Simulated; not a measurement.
With r²SCAN (plane waves, PAW), AlNi in the CsCl type structure (Pm-3m) relaxes to a = 2.863 Å. Its formation energy from the elements is -0.68 eV/atom, with no fitted shifts.

Electronic character: metallic (no gap). The magnetic state found is non-magnetic (starting moments vanished).

The bulk modulus is 176 GPa. The relaxed-ion elastic constants in GPa are C11 = 231, C12 = 149, C44 = 135. The elastic constants imply a Debye temperature near 544 K. The highest mode at Γ lies at 309 cm⁻¹. Bader charges are Al +1.88, Ni -1.88 e.

Measured, for comparison: a (Å) 2.882 [static lattice; 0 K; as given in H. Levämäki, M. P. J. Punkkinen, K. Kokko et al., Physical Review B (2014), arXiv:1402.3671] against 2.863; B₀ (GPa) 156 [room temperature; as given in arXiv:1910.09660] against 176; ΔH_f (eV/atom) -0.64 [room temperature; 298 K; as given in Amanda Wang, Ryan Kingsbury, Matthew McDermott et al., Scientific Reports (2021), doi:10.1038/s41598-021-94550-5] against -0.68. The calculation is for a static lattice.

The r²SCAN relaxation kept the symmetry of its start; of distortions, only those at the zone centre were tested. The workflow began spin-polarised and lost its moments. As this level gives no gap, shear constants depend on the k-mesh and smearing (Fermi–Dirac, 0.1 eV here). As this level gives no gap, phonon frequencies hold no LO–TO term and depend on the k-mesh and smearing (Fermi–Dirac, 0.1 eV here). The references are the lowest solids computed at this level, not always the standard phases.

Potentials: the later of the program's two PAW sets.
